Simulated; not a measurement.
Task: BaO (rock salt, Fm-3m) is relaxed with DFT-LDA with PAW potentials. What lattice parameters of the conventional cell result?

Result: a = 5.434 Å.

Task: Is it a metal or does it have a gap at this level?

Result: A gap of 1.68 eV, direct.

Measured, for comparison: gap (eV) 4.40 [temperature not stated; as given in arXiv:2211.14644] against 1.68 (no spin–orbit coupling); a (Å) 5.540 [room temperature; 300 K; as given in Juan A. Santana, Jaron T. Krogel, Paul R. C. Kent et al., The Journal of Chemical Physics (2016), arXiv:1608.06321] against 5.434. The calculation is for a static lattice.

The LDA relaxation kept the symmetry of its start; phonons on a q-mesh show no instability. Spin–orbit coupling is left out wherever it is not named.

Potentials: the later of the program's two PAW sets.
